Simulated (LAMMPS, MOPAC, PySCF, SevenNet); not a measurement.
## How well does each level of theory give the lattice parameter a of rock-salt KCl?

Reference value: 6.248 Å (measured, low temperature, not corrected to a static lattice; as tabulated in Doll and Stoll (1997), arXiv:cond-mat/9707218).

```tsv
level (code)	value (Å)
EIM (LAMMPS)	6.280
PM6 semi-empirical Hartree-Fock (MOPAC) (MOPAC)	6.119
SevenNet-l3i5 (SevenNet)	6.388
PBE (PySCF)	6.379 ± 0.02
Hartree–Fock (PySCF)	[?]
```

Question: Fill in the missing entries.

Answer: 
- Hartree–Fock (PySCF), value (Å): 6.511 ± 0.02

Differences against the reference: EIM +0.51 %, PM6 semi-empirical Hartree-Fock (MOPAC) -2.06 %, SevenNet-l3i5 +2.24 %, PBE +2.10 %, Hartree–Fock +4.21 %.

Leaving aside EIM, which can be fitted to such values or carry a doubt: Nearest, and too close to rank with a margin of 0.33 % (twice that across the reference) picked here for doubts on the reference and the settings, and for temperature and zero-point motion: PM6 semi-empirical Hartree-Fock (MOPAC) (-2.06 %), PBE (+2.10 %), SevenNet-l3i5 (+2.24 %). Hartree–Fock (+4.21 %) misses by most. Apart from EIM (+0.51 %), no level tried lands within 2 %.

The reference has no zero-point or thermal correction, while the calculations are for a static lattice, so the differences are not the levels' errors alone. A static lattice is as a rule a little smaller than the measured one.  A ± on a computed value is a rough bar: the spread of its extrapolation, a floor set from checks against published values, or a statistical error. PM6 semi-empirical Hartree-Fock (MOPAC): the method was fitted mainly to molecules. PM6 semi-empirical Hartree-Fock (MOPAC): the run uses a supercell at the zone centre in place of a k mesh.

Empirical potentials (EIM) are fitted to chosen data, which need not cover the solid at hand: agreement can be built in, and what lay outside the fit can be far off. Machine-learned potentials (SevenNet-l3i5) are trained on DFT data, which may include these solids.

Differences are worked out from the printed values.
